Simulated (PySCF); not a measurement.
CH4S, triplet, at the geometry of the source list (a higher spin typed on purpose: for a closed-shell molecule this is an excited state); REVPBE/aug-cc-pVDZ (PySCF).

The PySCF input:
```python
from pyscf import gto, scf, dft

mol = gto.Mole()
mol.atom = '''
    C    -0.50390000   -0.01360000    0.01140000
    S     1.12520000    0.78930000   -0.10180000
    H    -0.59580000   -0.52580000    0.96380000
    H    -1.23950000    0.78140000   -0.05410000
    H    -0.63110000   -0.70500000   -0.81550000
    H     1.84520000   -0.32630000   -0.00380000
'''
mol.basis = 'aug-cc-pvdz'
mol.spin = 2
mol.verbose = 4
mol.build()

mf = dft.UKS(mol)
mf.xc = 'revpbe'
mf.kernel()
```

Q: What does PySCF print? Leave out banner, timings and long lists.

A: 
```
PySCF version 2.14.0

[INPUT] verbose = 4
[INPUT] num. atoms = 6
[INPUT] num. electrons = 26
[INPUT] charge = 0
[INPUT] spin (= nelec alpha-beta = 2S) = 2
[INPUT] symmetry False subgroup None
[INPUT] Mole.unit = angstrom
[INPUT] Symbol           X                Y                Z      unit          X                Y                Z       unit  Magmom
[INPUT]  1 C     -0.503900000000  -0.013600000000   0.011400000000 AA   -0.952232994168  -0.025700275294   0.021542877820 Bohr   0.0
[INPUT]  2 S      1.125200000000   0.789300000000  -0.101800000000 AA    2.126319835361   1.491560830119  -0.192374119481 Bohr   0.0
[INPUT]  3 H     -0.595800000000  -0.525800000000   0.963800000000 AA   -1.125898825016  -0.993617996296   1.821318038856 Bohr   0.0
[INPUT]  4 H     -1.239500000000   0.781400000000  -0.054100000000 AA   -2.342315531398   1.476631993735  -0.102234183339 Bohr   0.0
[INPUT]  5 H     -0.631100000000  -0.705000000000  -0.815500000000 AA   -1.192606157213  -1.332256917818  -1.541071654583 Bohr   0.0
[INPUT]  6 H      1.845200000000  -0.326300000000  -0.003800000000 AA    3.486922645047  -0.616617634446  -0.007180959273 Bohr   0.0

nuclear repulsion = 56.4424557854179
number of shells = 36
number of NR pGTOs = 129
number of NR cGTOs = 86
basis = aug-cc-pvdz
ecp = {}

******** <class 'pyscf.dft.uks.UKS'> ********
method = UKS
initial guess = minao
damping factor = 0
level_shift factor = 0
DIIS = <class 'pyscf.scf.diis.CDIIS'>
diis_start_cycle = 1
diis_space = 8
diis_damp = 0
SCF conv_tol = 1e-09
SCF conv_tol_grad = None
SCF max_cycles = 50
direct_scf = True
direct_scf_tol = 1e-13
number electrons alpha = 14  beta = 12
XC library pyscf.dft.libxc version 7.1.2
    S. Lehtola, C. Steigemann, M. J. T. Oliveira, and M. A. L. Marques,  SoftwareX 7, 1–5 (2018)
XC functionals = revpbe
    Y. Zhang and W. Yang,  Phys. Rev. Lett. 80, 890 (1998)
    J. P. Perdew, K. Burke, and M. Ernzerhof,  Phys. Rev. Lett. 77, 3865 (1996)
    J. P. Perdew, K. Burke, and M. Ernzerhof,  Phys. Rev. Lett. 78, 1396 (1997)
radial grids:
    Treutler-Ahlrichs [JCP 102, 346 (1995); DOI:10.1063/1.469408] (M4) radial grids

becke partition: Becke, JCP 88, 2547 (1988); DOI:10.1063/1.454033
pruning grids: <function nwchem_prune>
grids dens level: 3
symmetrized grids: False
atomic radii adjust function: <function treutler_atomic_radii_adjust>
small_rho_cutoff = 0
Set gradient conv threshold to 3.16228e-05
tot grids = 72232
init E= -438.588579996294

cycle= 1 E= -438.409770000021  delta_E= 0.179  |g|= 0.235  |ddm|= 3.35

cycle= 2 E= -438.284655644889  delta_E= 0.125  |g|= 0.487  |ddm|= 2.79

cycle= 3 E= -438.439984632768  delta_E= -0.155  |g|= 0.0549  |ddm|= 2.15

cycle= 4 E= -438.441849205868  delta_E= -0.00186  |g|= 0.04  |ddm|= 0.865

cycle= 5 E= -438.443270653617  delta_E= -0.00142  |g|= 0.0145  |ddm|= 0.396

cycle= 6 E= -438.44342030113  delta_E= -0.00015  |g|= 0.00274  |ddm|= 0.0734

cycle= 7 E= -438.443424279911  delta_E= -3.98e-06  |g|= 0.0019  |ddm|= 0.035

cycle= 8 E= -438.443427338428  delta_E= -3.06e-06  |g|= 0.00025  |ddm|= 0.00911

cycle= 9 E= -438.443427395515  delta_E= -5.71e-08  |g|= 0.000138  |ddm|= 0.00395

cycle= 10 E= -438.443427411005  delta_E= -1.55e-08  |g|= 2.47e-05  |ddm|= 0.00106

cycle= 11 E= -438.443427411554  delta_E= -5.48e-10  |g|= 5.61e-06  |ddm|= 0.000317

Extra cycle  E= -438.443427411516  delta_E= 3.77e-11  |g|= 8.44e-06  |ddm|= 0.000166
converged SCF energy = -438.443427411516  <S^2> = 2.0032036  2S+1 = 3.0021349
```
